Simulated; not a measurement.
**AlP (quintet): correlated methods under varied settings**

Aim: run AlP (quintet) at one geometry under a spread of methods and options, and see what each costs and gives.

The runs use an electronic-structure code, Gaussian basis; the settings change from run to run.

26 further runs of the same task are left out: 6 for a known fault of the program, 9 that didn't finish, 11 set aside as unsound or not needed.

## Step 1: The system

The geometry is a PBE0/def2-TZVP stationary point (not a proven minimum) of the parent state, kept for this charge and spin.

2 atoms, charge 0, spin multiplicity 5.

Atoms are counted from 1 here; the program's logs count them from 0.

Bond lengths: Al1–P2 2.208 Å.

## Step 2: NEVPT2(12,8)/cc-pVDZ

in.yaml

```yaml
crystal:
  periodic: [false, false, false]
  atoms:
    - {symbol: Al, position_ang: [0.000000, 0.000000, 0.000000]}
    - {symbol: P, position_ang: [0.000000, 0.000000, 2.208000]}
basis:
  gaussian: {orbitals: cc-pVDZ, point_charges: [{charge: -1.00, position_ang: [4.257, -0.916, -0.391]}]}
magnetization: {spin_polarized: false, initial_magnetization: 4}
correlation: {method: sc_nevpt2, electrons: all, active_space: {window: {electrons: 12, orbitals: 8}, states: [{multiplicity: 5, weights: [1, 1, 1]}]}}
scf: {lower_state_search: full}
```

Started as:

```bash
$ dft run in.yaml --threads 1 --pin off --events-out ev --progress --plain --max-ram 2393MiB
```

Standard output:

```text
Functional definition: HF
  name "HF"
  cite "Fock, Z. Phys. 61, 126 (1930) doi:10.1007/BF01340294"
  parent pbe
  exchange = exact_x
  correlation = 0
662 factors; integrals over basis functions are off by at most 2.1e-7 eV
mean field evaluation 1: about -15851.4431 eV, gradient 6.6e0 eV
mean field evaluation 2: about -15851.5561 eV, gradient 6.8e0 eV
mean field evaluation 4: about -15852.3286 eV, gradient 1.4e0 eV
mean field evaluation 8: about -15852.4597 eV, gradient 2.7e-1 eV
mean field evaluation 16: about -15851.4766 eV, gradient 4.9e0 eV
mean field evaluation 32: about -15852.1035 eV, gradient 7.4e-1 eV
mean field evaluation 64: about -15836.4522 eV, gradient 5.3e1 eV
mean field evaluation 96: about -15852.4638 eV, gradient 1.9e-6 eV
mean field evaluation 128: about -15852.4638 eV, gradient 1.9e-3 eV
mean field evaluation 160: about -15852.1093 eV, gradient 4.0e-4 eV
mean field -15852.46383846 eV, -582.5673008776 hartree, gradient 9.6e-6 eV, S^2 6.000000; 10 other end points of the search recorded, 0 dependent functions left out
reference -15852.46383846 eV, -582.5673008776 hartree; 16, 12 occupied and 20, 24 virtual orbitals, 662 factors
state -15852.40087865 eV, -582.5649871472 hartree
state -15850.24788088 eV, -582.4858659384 hartree
state -15850.02173436 eV, -582.4775552071 hartree
state -15852.40087865 eV, -582.5649871472 hartree; corrected -15855.11296450 eV, -582.6646544639 hartree
state -15850.24788088 eV, -582.4858659384 hartree; corrected -15852.90930378 eV, -582.5836714262 hartree
state -15850.02173436 eV, -582.4775552071 hartree; corrected -15852.68483831 eV, -582.5754224721 hartree
WARN: 2 active orbitals are nearly empty or full. The corrections depend on them more than the energy does, and are more stable in an active space without them
Total energy: -15853.56903553 eV, -582.6079161207 hartree
```

It took 1.5 s on 1 thread of Arm Neoverse V2, shared host.

From the report: 70 determinants; active occupations (of the averaged states) 2.00, 2.00, 2.00, 1.33, 1.33, 1.33, 1.00, 1.00. The report marks this result as in doubt.

## Step 3: CCSD(T) on UHF/6-31G*

in.yaml

```yaml
crystal:
  periodic: [false, false, false]
  atoms:
    - {symbol: Al, position_ang: [0.000000, 0.000000, 0.000000]}
    - {symbol: P, position_ang: [0.000000, 0.000000, 2.208000]}
basis:
  gaussian: {orbitals: "6-31G*"}
magnetization: {spin_polarized: true, initial_magnetization: 4}
correlation: {method: ccsd_t, electrons: outside_noble_gas}
output: {forces: true}
```

The command is unchanged.

Standard output:

```text
Functional definition: HF
  name "HF"
  cite "Fock, Z. Phys. 61, 126 (1930) doi:10.1007/BF01340294"
  parent pbe
  exchange = exact_x
  correlation = 0
330 factors; integrals over basis functions are off by at most 1.2e-3 eV
mean field evaluation 1: about -15850.5188 eV, gradient 5.4e0 eV
mean field evaluation 2: about -15850.5415 eV, gradient 5.4e0 eV
mean field evaluation 4: about -15851.2109 eV, gradient 1.5e0 eV
mean field evaluation 8: about -15851.3779 eV, gradient 1.9e-1 eV
mean field evaluation 16: about -15851.1883 eV, gradient 1.5e0 eV
mean field evaluation 32: about -15851.3783 eV, gradient 3.6e-1 eV
mean field evaluation 64: about -15849.2973 eV, gradient 5.2e-2 eV
mean field evaluation 96: about -15848.9339 eV, gradient 2.0e-2 eV
mean field evaluation 128: about -15848.4208 eV, gradient 5.6e-4 eV
mean field -15851.37974240 eV, -582.5274610823 hartree, gradient 8.7e-6 eV, S^2 6.014088; 5 other end points of the search recorded, 0 dependent functions left out
determinant -15851.37974240 eV, -582.5274610823 hartree, with singles and doubles -15854.58931395 eV, -582.6454106611 hartree
determinant -15849.29743380 eV, -582.4509376525 hartree, with singles and doubles -15852.36687323 eV, -582.5637374710 hartree
determinant -15848.93387401 eV, -582.4375770768 hartree, with singles and doubles -15851.93899760 eV, -582.5480133317 hartree
determinant -15848.42078300 eV, -582.4187213299 hartree, with singles and doubles -15851.97757317 eV, -582.5494309578 hartree
10 core orbitals not correlated: weight in the atoms' cores, before any rotation towards them, 1.000 or more for the frozen orbitals, at most 0.000 for the correlated occupied ones
reference -15851.37974240 eV, -582.5274610823 hartree; 6, 2 occupied and 22, 26 virtual orbitals, 330 factors
second order -2.50682287 eV of doubles, -0.00000000 eV of singles
cycle   1  -3.20982411 eV  change   -2.5e-4 eV  update   1.2e-3
cycle   2  -3.21010503 eV  change   -2.8e-4 eV  update   8.0e-4
cycle   3  -3.21011541 eV  change   -1.0e-5 eV  update   2.4e-4
cycle   4  -3.21014152 eV  change   -2.6e-5 eV  update   1.4e-4
cycle   5  -3.21032542 eV  change   -1.8e-4 eV  update   5.3e-5
cycle   6  -3.21038099 eV  change   -5.6e-5 eV  update   1.8e-5
cycle   7  -3.21038499 eV  change   -4.0e-6 eV  update   6.5e-6
cycle   8  -3.21038214 eV  change    2.9e-6 eV  update   1.9e-6
cycle   9  -3.21038235 eV  change   -2.2e-7 eV  update   4.2e-7
perturbative correction -0.10968521 eV, -0.0040308570 hartree
the calculation of the forces begins
Total energy: -15854.69980996 eV, -582.6494713147 hartree
Atom 0 at     0.000000     0.000000     0.000000 Å, force    -0.000000    -0.000000    -3.032286 eV/Å
Atom 1 at     0.000000     0.000000     2.208000 Å, force    -0.000000    -0.000000     3.032286 eV/Å
Dipole moment:     0.000000     0.000000     0.075964 e Å
```

It took 1.6 s on 1 thread of Arm Neoverse V2, shared host.

From the report: ⟨S²⟩ of the determinant 6.014 (pure quintet: 6.00); correlation -3.3201 eV; T1 0.034; largest double amplitude 0.05.

## Step 4: CCSD(T) on ROHF/cc-pVTZ

in.yaml

```yaml
crystal:
  periodic: [false, false, false]
  atoms:
    - {symbol: Al, position_ang: [0.000000, 0.000000, 0.000000]}
    - {symbol: P, position_ang: [0.000000, 0.000000, 2.208000]}
basis:
  gaussian: {orbitals: cc-pVTZ}
magnetization: {spin_polarized: false, initial_magnetization: 4}
correlation: {method: ccsd_t, electrons: outside_noble_gas}
accuracy: high
```

The command is unchanged.

Standard output:

```text
Functional definition: HF
  name "HF"
  cite "Fock, Z. Phys. 61, 126 (1930) doi:10.1007/BF01340294"
  parent pbe
  exchange = exact_x
  correlation = 0
930 factors; integrals over basis functions are off by at most 3.7e-9 eV
mean field evaluation 1: about -15851.5568 eV, gradient 6.6e0 eV
mean field evaluation 2: about -15851.6737 eV, gradient 6.8e0 eV
mean field evaluation 4: about -15852.4783 eV, gradient 1.6e0 eV
mean field evaluation 8: about -15852.6213 eV, gradient 4.5e-1 eV
mean field evaluation 16: about -15852.6330 eV, gradient 1.2e-8 eV
mean field evaluation 32: about -15851.8731 eV, gradient 5.4e0 eV
mean field evaluation 64: about -15852.6329 eV, gradient 5.8e-2 eV
mean field evaluation 96: about -15850.6351 eV, gradient 2.9e-2 eV
mean field evaluation 128: about -15850.2621 eV, gradient 1.1e-2 eV
mean field evaluation 160: about -15849.7299 eV, gradient 5.1e-2 eV
mean field evaluation 192: about -15849.5746 eV, gradient 8.6e0 eV
mean field evaluation 224: about -15850.6352 eV, gradient 5.2e-3 eV
mean field evaluation 256: about -15850.2622 eV, gradient 3.8e-4 eV
mean field -15852.63303180 eV, -582.5735186180 hartree, gradient 2.5e-8 eV, S^2 6.000000; 5 other end points of the search recorded, 0 dependent functions left out
mean field evaluation 288: about -15852.7904 eV, gradient 6.6e-3 eV
determinant -15852.63303180 eV, -582.5735186180 hartree, with singles and doubles -15857.06335565 eV, -582.7363300165 hartree
determinant -15850.63516309 eV, -582.5000982973 hartree, with singles and doubles -15854.95508552 eV, -582.6588525183 hartree
determinant -15850.26215209 eV, -582.4863903956 hartree, with singles and doubles -15854.61056290 eV, -582.6461915457 hartree
determinant -15849.73008745 eV, -582.4668373809 hartree, with singles and doubles -15854.45696639 eV, -582.6405469780 hartree
10 core orbitals not correlated: weight in the atoms' cores, before any rotation towards them, 1.000 or more for the frozen orbitals, at most 0.000 for the correlated occupied ones
reference -15852.63303180 eV, -582.5735186180 hartree; 6, 2 occupied and 52, 56 virtual orbitals, 930 factors
second order -3.59273383 eV of doubles, -0.09274314 eV of singles
cycle   1  -4.39073649 eV  change   -2.4e-1 eV  update   2.1e-2
cycle   2  -4.40276540 eV  change   -1.2e-2 eV  update   7.0e-3
cycle   3  -4.40664319 eV  change   -3.9e-3 eV  update   3.5e-3
cycle   4  -4.41002956 eV  change   -3.4e-3 eV  update   1.9e-3
cycle   5  -4.41138632 eV  change   -1.4e-3 eV  update   8.5e-4
cycle   6  -4.41164476 eV  change   -2.6e-4 eV  update   2.7e-4
cycle   7  -4.41175952 eV  change   -1.1e-4 eV  update   1.0e-4
cycle   8  -4.41174011 eV  change    1.9e-5 eV  update   3.6e-5
cycle   9  -4.41173046 eV  change    9.7e-6 eV  update   1.2e-5
cycle  10  -4.41172950 eV  change    9.6e-7 eV  update   4.5e-6
cycle  11  -4.41172958 eV  change   -7.9e-8 eV  update   1.7e-6
cycle  12  -4.41172956 eV  change    2.0e-8 eV  update   5.9e-7
cycle  13  -4.41172938 eV  change    1.8e-7 eV  update   1.9e-7
cycle  14  -4.41172933 eV  change    4.7e-8 eV  update   6.4e-8
cycle  15  -4.41172935 eV  change   -1.3e-8 eV  update   2.8e-8
cycle  16  -4.41172929 eV  change    5.3e-8 eV  update   7.7e-8
cycle  17  -4.41172927 eV  change    2.5e-8 eV  update   2.9e-8
cycle  18  -4.41172925 eV  change    1.2e-8 eV  update   1.4e-8
cycle  19  -4.41172924 eV  change    1.2e-8 eV  update   6.3e-9
cycle  20  -4.41172924 eV  change    4.2e-9 eV  update   2.7e-9
cycle  21  -4.41172924 eV  change    1.4e-9 eV  update  8.2e-10
cycle  22  -4.41172924 eV  change   3.0e-10 eV  update  2.9e-10
perturbative correction -0.22411596 eV, -0.0082361095 hartree
Total energy: -15857.26887699 eV, -582.7438827866 hartree
```

Run time: 6.5 s. Hardware: 1 thread of Arm Neoverse V2, shared host; peak memory 0.3 GiB.

From the report: correlation -4.6358 eV; T1 0.037; largest double amplitude 0.04.

(Part 1 of 2 ends here.)
